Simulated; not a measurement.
# AlH4 (doublet): wB97M-V, B2PLYP, RPA-PBE over a scan of the distance Al1–H4 along a hydrogen transfer, cc-pVDZ, part 2 of 3

Gaussian basis; cc-pVDZ, all electrons in the functionals, frozen cores in the correlation of double hybrids and RPA. The steps go on from the part before.

### 10 wB97M-V, 1.893 Å

Input file in.yaml:

```yaml
crystal:
  periodic: [false, false, false]
  atoms:
    - {symbol: Al, position_ang: [-0.095718, 0.000000, 0.000000]}
    - {symbol: H, position_ang: [-0.888642, 1.373384, 0.000000]}
    - {symbol: H, position_ang: [-0.888642, -1.373384, 0.000000]}
    - {symbol: H, position_ang: [1.797282, 0.000000, 0.000000]}
    - {symbol: H, position_ang: [2.542282, 0.000000, 0.000000]}
basis:
  gaussian: {orbitals: cc-pVDZ}
magnetization: {spin_polarized: true, initial_magnetization: 1}
hamiltonian: {xc: {name: wB97M-V}}
output: {forces: true, orbitals: {seedname: orbitals}}
```

Started as:

```sh
dft run in.yaml --threads 1 --pin off --events-out ev --progress --plain --max-ram 2816MiB --backend cpu
```

The program printed:

```text
Functional definition: wB97M-V
  name "wB97M-V"
  cite "Mardirossian & Head-Gordon, J. Chem. Phys. 144, 214110 (2016) doi:10.1063/1.4952647"
  cite "Becke, J. Chem. Phys. 107, 8554 (1997) doi:10.1063/1.475007"
  cite "Vydrov & Van Voorhis, J. Chem. Phys. 133, 244103 (2010) doi:10.1063/1.3521275"
  # Of w^i u^j: cxij and so on, Table III.
  parameter omega = 0.3/bohr
  parameter cx = 0.15
  parameter cx01 = 1.007
  parameter cx10 = 0.259
  parameter css00 = 0.443
  parameter css04 = -1.437
  parameter css10 = -4.535
  parameter css20 = -3.390
  parameter css43 = 4.278
  parameter cos00 = 1.000
  parameter cos10 = 1.358
  parameter cos20 = 2.924
  parameter cos21 = -8.812
  parameter cos60 = -1.390
  parameter cos61 = 9.142
  parameter b = 6.0
  parameter c = 0.01
  gx(w, u) = 1 - cx + cx01*u + cx10*w
  gss(w, u) = css00 + css04*u^4 + css10*w + css20*w^2 + css43*w^4*u^3
  gos(w, u) = cos00 + cos10*w + (cos20 + cos21*u)*w^2 + (cos60 + cos61*u)*w^6
  exchange = spin_sum(e_x_unif_sr(omega)*gx(b97_w, b97_u_x)) + cx*exact_x_sr(omega) + exact_x_lr(omega)
  correlation = spin_sum(e_c_pw_mod_same_spin*gss(b97_w, b97_u_same))
      + integral(e_c_pw_mod_opposite_spin*gos(b97_w_opposite, b97_u_opposite)) + vv10(b, c)
350 factors; integrals over basis functions are off by at most 1.2e-3 eV
146 factors; integrals over basis functions are off by at most 1.3e-5 eV
mean field evaluation 1: about -6657.0019 eV, gradient 6.0e0 eV
mean field evaluation 2: about -6657.3319 eV, gradient 1.2e0 eV
mean field evaluation 4: about -6657.3893 eV, gradient 4.8e-1 eV
mean field evaluation 8: about -6657.3957 eV, gradient 1.1e-2 eV
mean field evaluation 16: about -6657.3957 eV, gradient 2.4e-5 eV
mean field -6657.39566563 eV, -244.6547781672 hartree, gradient 2.4e-5 eV, S^2 0.752164; 1 other end points of the search recorded, 0 dependent functions left out
the calculation of the forces begins
reference -6657.39571069 eV, -244.6547798230 hartree; 9, 8 occupied and 29, 30 virtual orbitals, 350 factors
Total energy: -6657.39571069 eV, -244.6547798230 hartree
Atom 0 at    -0.095718     0.000000     0.000000 Å, force    -1.018939     0.000000     0.000000 eV/Å
Atom 1 at    -0.888642     1.373384     0.000000 Å, force    -0.253559     0.201363    -0.000000 eV/Å
Atom 2 at    -0.888642    -1.373384     0.000000 Å, force    -0.253559    -0.201363     0.000000 eV/Å
Atom 3 at     1.797282     0.000000     0.000000 Å, force    -1.028023    -0.000000     0.000000 eV/Å
Atom 4 at     2.542282     0.000000     0.000000 Å, force     2.554081     0.000000     0.000000 eV/Å
Dipole moment:     0.162284    -0.000000     0.000000 e Å
```

Wall time 3.1 s (1 thread of AMD EPYC 7R13, shared host).

From the report: ⟨S²⟩ of the determinant 0.752 (pure doublet: 0.75).

From 1.586 Å: -31.1 kJ/mol.

### 11 B2PLYP, 1.475 Å

Input file in.yaml:

```yaml
crystal:
  periodic: [false, false, false]
  atoms:
    - {symbol: Al, position_ang: [-0.082133, 0.000000, 0.000000]}
    - {symbol: H, position_ang: [-0.875057, 1.373384, 0.000000]}
    - {symbol: H, position_ang: [-0.875057, -1.373384, 0.000000]}
    - {symbol: H, position_ang: [1.392867, 0.000000, 0.000000]}
    - {symbol: H, position_ang: [2.555867, 0.000000, 0.000000]}
basis:
  gaussian: {orbitals: cc-pVDZ}
magnetization: {spin_polarized: true, initial_magnetization: 1}
hamiltonian: {xc: {name: B2PLYP}}
correlation: {electrons: outside_noble_gas}
```

Launched as before.

The program printed, shortened:

```text
Functional definition: B2PLYP
  name "B2PLYP"
  cite "Grimme, J. Chem. Phys. 124, 034108 (2006) doi:10.1063/1.2148954"
  cite "Becke, Phys. Rev. A 38, 3098 (1988) doi:10.1103/PhysRevA.38.3098"
  cite "Lee, Yang & Parr, Phys. Rev. B 37, 785 (1988) doi:10.1103/PhysRevB.37.785"
[...]
354 factors; integrals over basis functions are off by at most 1.1e-3 eV
[...]
mean field -6653.66730966 eV, -244.5177636123 hartree, gradient 1.7e-6 eV, S^2 0.756514; 0 other end points of the search recorded, 0 dependent functions left out
5 core orbitals not correlated: weight in the atoms' cores, before any rotation towards them, 1.000 or more for the frozen orbitals, at most 0.000 for the correlated occupied ones
reference -6653.66746380 eV, -244.5177692770 hartree; 4, 3 occupied and 29, 30 virtual orbitals, 354 factors
second order -2.87074659 eV of doubles, -0.00000000 eV of singles
Total energy: -6654.44256538 eV, -244.5462537346 hartree
```

It took 0.97 s on 1 thread of AMD EPYC 7R13, shared host.

From the report: ⟨S²⟩ of the determinant 0.757 (pure doublet: 0.75).

### 12 B2PLYP, 1.586 Å

Input file in.yaml:

```yaml
crystal:
  periodic: [false, false, false]
  atoms:
    - {symbol: Al, position_ang: [-0.085736, 0.000000, 0.000000]}
    - {symbol: H, position_ang: [-0.878659, 1.373384, 0.000000]}
    - {symbol: H, position_ang: [-0.878659, -1.373384, 0.000000]}
    - {symbol: H, position_ang: [1.500112, 0.000000, 0.000000]}
    - {symbol: H, position_ang: [2.552264, 0.000000, 0.000000]}
basis:
  gaussian: {orbitals: cc-pVDZ}
magnetization: {spin_polarized: true, initial_magnetization: 1}
hamiltonian: {xc: {name: B2PLYP}}
correlation: {electrons: outside_noble_gas}
```

The command is unchanged.

The program printed, shortened:

```text
Functional definition: B2PLYP
  name "B2PLYP"
  cite "Grimme, J. Chem. Phys. 124, 034108 (2006) doi:10.1063/1.2148954"
  cite "Becke, Phys. Rev. A 38, 3098 (1988) doi:10.1103/PhysRevA.38.3098"
  cite "Lee, Yang & Parr, Phys. Rev. B 37, 785 (1988) doi:10.1103/PhysRevB.37.785"
[...]
352 factors; integrals over basis functions are off by at most 1.0e-3 eV
[...]
mean field -6653.86721676 eV, -244.5251100627 hartree, gradient 1.2e-6 eV, S^2 0.759723; 0 other end points of the search recorded, 0 dependent functions left out
5 core orbitals not correlated: weight in the atoms' cores, before any rotation towards them, 1.000 or more for the frozen orbitals, at most 0.000 for the correlated occupied ones
reference -6653.86737112 eV, -244.5251157352 hartree; 4, 3 occupied and 29, 30 virtual orbitals, 352 factors
second order -2.94125241 eV of doubles, -0.00000000 eV of singles
Total energy: -6654.66150926 eV, -244.5542997739 hartree
```

It took 1.3 s on 1 thread of AMD EPYC 7R13, shared host.

From the report: ⟨S²⟩ of the determinant 0.760 (pure doublet: 0.75).

### 13 B2PLYP, 1.630 Å

Input file in.yaml:

```yaml
crystal:
  periodic: [false, false, false]
  atoms:
    - {symbol: Al, position_ang: [-0.087171, 0.000000, 0.000000]}
    - {symbol: H, position_ang: [-0.880094, 1.373384, 0.000000]}
    - {symbol: H, position_ang: [-0.880094, -1.373384, 0.000000]}
    - {symbol: H, position_ang: [1.542829, 0.000000, 0.000000]}
    - {symbol: H, position_ang: [2.550829, 0.000000, 0.000000]}
basis:
  gaussian: {orbitals: cc-pVDZ}
magnetization: {spin_polarized: true, initial_magnetization: 1}
hamiltonian: {xc: {name: B2PLYP}}
correlation: {electrons: outside_noble_gas}
```

The command is unchanged.

The program printed, shortened:

```text
Functional definition: B2PLYP
  name "B2PLYP"
  cite "Grimme, J. Chem. Phys. 124, 034108 (2006) doi:10.1063/1.2148954"
  cite "Becke, Phys. Rev. A 38, 3098 (1988) doi:10.1103/PhysRevA.38.3098"
  cite "Lee, Yang & Parr, Phys. Rev. B 37, 785 (1988) doi:10.1103/PhysRevB.37.785"
[...]
352 factors; integrals over basis functions are off by at most 1.0e-3 eV
[...]
mean field -6653.92881775 eV, -244.5273738574 hartree, gradient 8.8e-6 eV, S^2 0.760713; 2 other end points of the search recorded, 0 dependent functions left out
5 core orbitals not correlated: weight in the atoms' cores, before any rotation towards them, 1.000 or more for the frozen orbitals, at most 0.000 for the correlated occupied ones
reference -6653.92897173 eV, -244.5273795161 hartree; 4, 3 occupied and 29, 30 virtual orbitals, 352 factors
second order -2.96695435 eV of doubles, -0.00000000 eV of singles
Total energy: -6654.73004941 eV, -244.5568185776 hartree
```

Run time: 2.4 s. Hardware: 1 thread of AMD EPYC 7R13, shared host.

From the report: ⟨S²⟩ of the determinant 0.761 (pure doublet: 0.75).

From 1.586 Å: -6.6 kJ/mol.

### 14 B2PLYP, 1.674 Å

Input file in.yaml:

```yaml
crystal:
  periodic: [false, false, false]
  atoms:
    - {symbol: Al, position_ang: [-0.088601, 0.000000, 0.000000]}
    - {symbol: H, position_ang: [-0.881524, 1.373384, 0.000000]}
    - {symbol: H, position_ang: [-0.881524, -1.373384, 0.000000]}
    - {symbol: H, position_ang: [1.585399, 0.000000, 0.000000]}
    - {symbol: H, position_ang: [2.549399, 0.000000, 0.000000]}
basis:
  gaussian: {orbitals: cc-pVDZ}
magnetization: {spin_polarized: true, initial_magnetization: 1}
hamiltonian: {xc: {name: B2PLYP}}
correlation: {electrons: outside_noble_gas}
```

The command is unchanged.

The program printed, shortened:

```text
Functional definition: B2PLYP
  name "B2PLYP"
  cite "Grimme, J. Chem. Phys. 124, 034108 (2006) doi:10.1063/1.2148954"
  cite "Becke, Phys. Rev. A 38, 3098 (1988) doi:10.1103/PhysRevA.38.3098"
  cite "Lee, Yang & Parr, Phys. Rev. B 37, 785 (1988) doi:10.1103/PhysRevB.37.785"
[...]
352 factors; integrals over basis functions are off by at most 1.0e-3 eV
[...]
mean field -6653.98808457 eV, -244.5295518729 hartree, gradient 2.0e-6 eV, S^2 0.761192; 2 other end points of the search recorded, 0 dependent functions left out
5 core orbitals not correlated: weight in the atoms' cores, before any rotation towards them, 1.000 or more for the frozen orbitals, at most 0.000 for the correlated occupied ones
reference -6653.98823774 eV, -244.5295575017 hartree; 4, 3 occupied and 29, 30 virtual orbitals, 352 factors
second order -2.98819080 eV of doubles, -0.00000000 eV of singles
Total energy: -6654.79504925 eV, -244.5592072780 hartree
```

Run time: 1.8 s. Hardware: 1 thread of AMD EPYC 7R13, shared host.

From the report: ⟨S²⟩ of the determinant 0.761 (pure doublet: 0.75).

From 1.586 Å: -12.9 kJ/mol.

### 15 B2PLYP, 1.717 Å

Input file in.yaml:

```yaml
crystal:
  periodic: [false, false, false]
  atoms:
    - {symbol: Al, position_ang: [-0.089998, 0.000000, 0.000000]}
    - {symbol: H, position_ang: [-0.882922, 1.373384, 0.000000]}
    - {symbol: H, position_ang: [-0.882922, -1.373384, 0.000000]}
    - {symbol: H, position_ang: [1.627002, 0.000000, 0.000000]}
    - {symbol: H, position_ang: [2.548002, 0.000000, 0.000000]}
basis:
  gaussian: {orbitals: cc-pVDZ}
magnetization: {spin_polarized: true, initial_magnetization: 1}
hamiltonian: {xc: {name: B2PLYP}}
correlation: {electrons: outside_noble_gas}
```

The command is unchanged.

The program printed, shortened:

```text
Functional definition: B2PLYP
  name "B2PLYP"
  cite "Grimme, J. Chem. Phys. 124, 034108 (2006) doi:10.1063/1.2148954"
  cite "Becke, Phys. Rev. A 38, 3098 (1988) doi:10.1103/PhysRevA.38.3098"
  cite "Lee, Yang & Parr, Phys. Rev. B 37, 785 (1988) doi:10.1103/PhysRevB.37.785"
[...]
352 factors; integrals over basis functions are off by at most 1.0e-3 eV
[...]
mean field -6654.04545432 eV, -244.5316601724 hartree, gradient 2.0e-6 eV, S^2 0.761034; 2 other end points of the search recorded, 0 dependent functions left out
5 core orbitals not correlated: weight in the atoms' cores, before any rotation towards them, 1.000 or more for the frozen orbitals, at most 0.000 for the correlated occupied ones
reference -6654.04560631 eV, -244.5316657576 hartree; 4, 3 occupied and 29, 30 virtual orbitals, 352 factors
second order -3.00273013 eV of doubles, -0.00000000 eV of singles
Total energy: -6654.85634344 eV, -244.5614597978 hartree
```

Wall time 3.4 s (1 thread of AMD EPYC 7R13, shared host).

From the report: ⟨S²⟩ of the determinant 0.761 (pure doublet: 0.75).

From 1.586 Å: -18.8 kJ/mol.

### 16 B2PLYP, 1.761 Å

Input file in.yaml:

```yaml
crystal:
  periodic: [false, false, false]
  atoms:
    - {symbol: Al, position_ang: [-0.091428, 0.000000, 0.000000]}
    - {symbol: H, position_ang: [-0.884352, 1.373384, 0.000000]}
    - {symbol: H, position_ang: [-0.884352, -1.373384, 0.000000]}
    - {symbol: H, position_ang: [1.669572, 0.000000, 0.000000]}
    - {symbol: H, position_ang: [2.546572, 0.000000, 0.000000]}
basis:
  gaussian: {orbitals: cc-pVDZ}
magnetization: {spin_polarized: true, initial_magnetization: 1}
hamiltonian: {xc: {name: B2PLYP}}
correlation: {electrons: outside_noble_gas}
```

Launched as before.

The program printed, shortened:

```text
Functional definition: B2PLYP
  name "B2PLYP"
  cite "Grimme, J. Chem. Phys. 124, 034108 (2006) doi:10.1063/1.2148954"
  cite "Becke, Phys. Rev. A 38, 3098 (1988) doi:10.1103/PhysRevA.38.3098"
  cite "Lee, Yang & Parr, Phys. Rev. B 37, 785 (1988) doi:10.1103/PhysRevB.37.785"
[...]
352 factors; integrals over basis functions are off by at most 1.0e-3 eV
[...]
mean field -6654.10140379 eV, -244.5337162775 hartree, gradient 1.8e-6 eV, S^2 0.760260; 2 other end points of the search recorded, 0 dependent functions left out
5 core orbitals not correlated: weight in the atoms' cores, before any rotation towards them, 1.000 or more for the frozen orbitals, at most 0.000 for the correlated occupied ones
reference -6654.10155421 eV, -244.5337218052 hartree; 4, 3 occupied and 29, 30 virtual orbitals, 352 factors
second order -3.00968970 eV of doubles, -0.00000000 eV of singles
Total energy: -6654.91417043 eV, -244.5635849005 hartree
```

Run time: 2.7 s. Hardware: 1 thread of AMD EPYC 7R13, shared host.

From the report: ⟨S²⟩ of the determinant 0.760 (pure doublet: 0.75).

From 1.586 Å: -24.4 kJ/mol.

### 17 B2PLYP, 1.805 Å

Input file in.yaml:

```yaml
crystal:
  periodic: [false, false, false]
  atoms:
    - {symbol: Al, position_ang: [-0.092858, 0.000000, 0.000000]}
    - {symbol: H, position_ang: [-0.885782, 1.373384, 0.000000]}
    - {symbol: H, position_ang: [-0.885782, -1.373384, 0.000000]}
    - {symbol: H, position_ang: [1.712142, 0.000000, 0.000000]}
    - {symbol: H, position_ang: [2.545142, 0.000000, 0.000000]}
basis:
  gaussian: {orbitals: cc-pVDZ}
magnetization: {spin_polarized: true, initial_magnetization: 1}
hamiltonian: {xc: {name: B2PLYP}}
correlation: {electrons: outside_noble_gas}
```

Same command.

The program printed, shortened:

```text
Functional definition: B2PLYP
  name "B2PLYP"
  cite "Grimme, J. Chem. Phys. 124, 034108 (2006) doi:10.1063/1.2148954"
  cite "Becke, Phys. Rev. A 38, 3098 (1988) doi:10.1103/PhysRevA.38.3098"
  cite "Lee, Yang & Parr, Phys. Rev. B 37, 785 (1988) doi:10.1103/PhysRevB.37.785"
[...]
352 factors; integrals over basis functions are off by at most 1.0e-3 eV
[...]
mean field -6654.14802660 eV, -244.5354296341 hartree, gradient 1.7e-6 eV, S^2 0.759061; 2 other end points of the search recorded, 0 dependent functions left out
5 core orbitals not correlated: weight in the atoms' cores, before any rotation towards them, 1.000 or more for the frozen orbitals, at most 0.000 for the correlated occupied ones
reference -6654.14817513 eV, -244.5354350924 hartree; 4, 3 occupied and 29, 30 virtual orbitals, 352 factors
second order -3.00796234 eV of doubles, -0.00000000 eV of singles
Total energy: -6654.96032496 eV, -244.5652810483 hartree
```

It took 0.94 s on 1 thread of AMD EPYC 7R13, shared host.

From the report: ⟨S²⟩ of the determinant 0.759 (pure doublet: 0.75).

From 1.586 Å: -28.8 kJ/mol.

### 18 B2PLYP, 1.849 Å

Input file in.yaml:

```yaml
crystal:
  periodic: [false, false, false]
  atoms:
    - {symbol: Al, position_ang: [-0.094288, 0.000000, 0.000000]}
    - {symbol: H, position_ang: [-0.887212, 1.373384, 0.000000]}
    - {symbol: H, position_ang: [-0.887212, -1.373384, 0.000000]}
    - {symbol: H, position_ang: [1.754712, 0.000000, 0.000000]}
    - {symbol: H, position_ang: [2.543712, 0.000000, 0.000000]}
basis:
  gaussian: {orbitals: cc-pVDZ}
magnetization: {spin_polarized: true, initial_magnetization: 1}
hamiltonian: {xc: {name: B2PLYP}}
correlation: {electrons: outside_noble_gas}
```

The command is unchanged.

The program printed, shortened:

```text
Functional definition: B2PLYP
  name "B2PLYP"
  cite "Grimme, J. Chem. Phys. 124, 034108 (2006) doi:10.1063/1.2148954"
  cite "Becke, Phys. Rev. A 38, 3098 (1988) doi:10.1103/PhysRevA.38.3098"
  cite "Lee, Yang & Parr, Phys. Rev. B 37, 785 (1988) doi:10.1103/PhysRevB.37.785"
[...]
352 factors; integrals over basis functions are off by at most 1.0e-3 eV
[...]
mean field -6654.17408538 eV, -244.5363872765 hartree, gradient 1.6e-6 eV, S^2 0.757709; 2 other end points of the search recorded, 0 dependent functions left out
5 core orbitals not correlated: weight in the atoms' cores, before any rotation towards them, 1.000 or more for the frozen orbitals, at most 0.000 for the correlated occupied ones
reference -6654.17423187 eV, -244.5363926600 hartree; 4, 3 occupied and 29, 30 virtual orbitals, 352 factors
second order -2.99793419 eV of doubles, -0.00000000 eV of singles
Total energy: -6654.98367410 eV, -244.5661391133 hartree
```

Wall time 0.82 s (1 thread of AMD EPYC 7R13, shared host).

From the report: ⟨S²⟩ of the determinant 0.758 (pure doublet: 0.75).

From 1.586 Å: -31.1 kJ/mol.

### 19 B2PLYP, 1.893 Å

Input file in.yaml:

```yaml
crystal:
  periodic: [false, false, false]
  atoms:
    - {symbol: Al, position_ang: [-0.095718, 0.000000, 0.000000]}
    - {symbol: H, position_ang: [-0.888642, 1.373384, 0.000000]}
    - {symbol: H, position_ang: [-0.888642, -1.373384, 0.000000]}
    - {symbol: H, position_ang: [1.797282, 0.000000, 0.000000]}
    - {symbol: H, position_ang: [2.542282, 0.000000, 0.000000]}
basis:
  gaussian: {orbitals: cc-pVDZ}
magnetization: {spin_polarized: true, initial_magnetization: 1}
hamiltonian: {xc: {name: B2PLYP}}
correlation: {electrons: outside_noble_gas}
```

Launched as before.

The program printed, shortened:

```text
Functional definition: B2PLYP
  name "B2PLYP"
  cite "Grimme, J. Chem. Phys. 124, 034108 (2006) doi:10.1063/1.2148954"
  cite "Becke, Phys. Rev. A 38, 3098 (1988) doi:10.1103/PhysRevA.38.3098"
  cite "Lee, Yang & Parr, Phys. Rev. B 37, 785 (1988) doi:10.1103/PhysRevB.37.785"
[...]
350 factors; integrals over basis functions are off by at most 1.2e-3 eV
[...]
mean field -6654.16349915 eV, -244.5359982396 hartree, gradient 1.5e-6 eV, S^2 0.756437; 2 other end points of the search recorded, 0 dependent functions left out
5 core orbitals not correlated: weight in the atoms' cores, before any rotation towards them, 1.000 or more for the frozen orbitals, at most 0.000 for the correlated occupied ones
reference -6654.16364377 eV, -244.5360035544 hartree; 4, 3 occupied and 29, 30 virtual orbitals, 350 factors
second order -2.98087014 eV of doubles, -0.00000000 eV of singles
Total energy: -6654.96847871 eV, -244.5655806928 hartree
```

Run time: 0.79 s. Hardware: 1 thread of AMD EPYC 7R13, shared host.

From the report: ⟨S²⟩ of the determinant 0.756 (pure doublet: 0.75).

From 1.586 Å: -29.6 kJ/mol.

### 20 RPA-PBE, 1.475 Å

Input file in.yaml:

```yaml
crystal:
  periodic: [false, false, false]
  atoms:
    - {symbol: Al, position_ang: [-0.082133, 0.000000, 0.000000]}
    - {symbol: H, position_ang: [-0.875057, 1.373384, 0.000000]}
    - {symbol: H, position_ang: [-0.875057, -1.373384, 0.000000]}
    - {symbol: H, position_ang: [1.392867, 0.000000, 0.000000]}
    - {symbol: H, position_ang: [2.555867, 0.000000, 0.000000]}
basis:
  gaussian: {orbitals: cc-pVDZ}
magnetization: {spin_polarized: true, initial_magnetization: 1}
hamiltonian: {xc: {name: PBE}}
correlation: {method: rpa, electrons: outside_noble_gas}
```

The command is unchanged.

The program printed, shortened:

```text
Functional definition: PBE
  name "PBE"
  cite "Perdew, Burke & Ernzerhof, Phys. Rev. Lett. 77, 3865 (1996) doi:10.1103/PhysRevLett.77.3865"
  parent pbe
[...]
354 factors; integrals over basis functions are off by at most 1.1e-3 eV
[...]
mean field -6653.87581012 eV, -244.5254258630 hartree, gradient 2.0e-6 eV, S^2 0.752866; 3 other end points of the search recorded, 0 dependent functions left out
5 core orbitals not correlated: weight in the atoms' cores, before any rotation towards them, 1.000 or more for the frozen orbitals, at most 0.000 for the correlated occupied ones
reference -6641.93554229 eV, -244.0866291136 hartree; 4, 3 occupied and 29, 30 virtual orbitals, 354 factors
Total energy: -6647.71358838 eV, -244.2989683909 hartree
```

Run time: 1.4 s. Hardware: 1 thread of AMD EPYC 7R13, shared host.

From the report: ⟨S²⟩ of the determinant 0.753 (pure doublet: 0.75).

### 21 RPA-PBE, 1.586 Å

Input file in.yaml:

```yaml
crystal:
  periodic: [false, false, false]
  atoms:
    - {symbol: Al, position_ang: [-0.085736, 0.000000, 0.000000]}
    - {symbol: H, position_ang: [-0.878659, 1.373384, 0.000000]}
    - {symbol: H, position_ang: [-0.878659, -1.373384, 0.000000]}
    - {symbol: H, position_ang: [1.500112, 0.000000, 0.000000]}
    - {symbol: H, position_ang: [2.552264, 0.000000, 0.000000]}
basis:
  gaussian: {orbitals: cc-pVDZ}
magnetization: {spin_polarized: true, initial_magnetization: 1}
hamiltonian: {xc: {name: PBE}}
correlation: {method: rpa, electrons: outside_noble_gas}
```

Launched as before.

The program printed, shortened:

```text
Functional definition: PBE
  name "PBE"
  cite "Perdew, Burke & Ernzerhof, Phys. Rev. Lett. 77, 3865 (1996) doi:10.1103/PhysRevLett.77.3865"
  parent pbe
[...]
352 factors; integrals over basis functions are off by at most 1.0e-3 eV
[...]
mean field -6654.16248952 eV, -244.5359611366 hartree, gradient 2.0e-6 eV, S^2 0.753580; 6 other end points of the search recorded, 0 dependent functions left out
5 core orbitals not correlated: weight in the atoms' cores, before any rotation towards them, 1.000 or more for the frozen orbitals, at most 0.000 for the correlated occupied ones
reference -6642.06616142 eV, -244.0914292780 hartree; 4, 3 occupied and 29, 30 virtual orbitals, 352 factors
Total energy: -6647.94925944 eV, -244.3076291424 hartree
```

Run time: 4.2 s. Hardware: 1 thread of AMD EPYC 7R13, shared host.

From the report: ⟨S²⟩ of the determinant 0.754 (pure doublet: 0.75).

(Continued in part 3 of 3.)
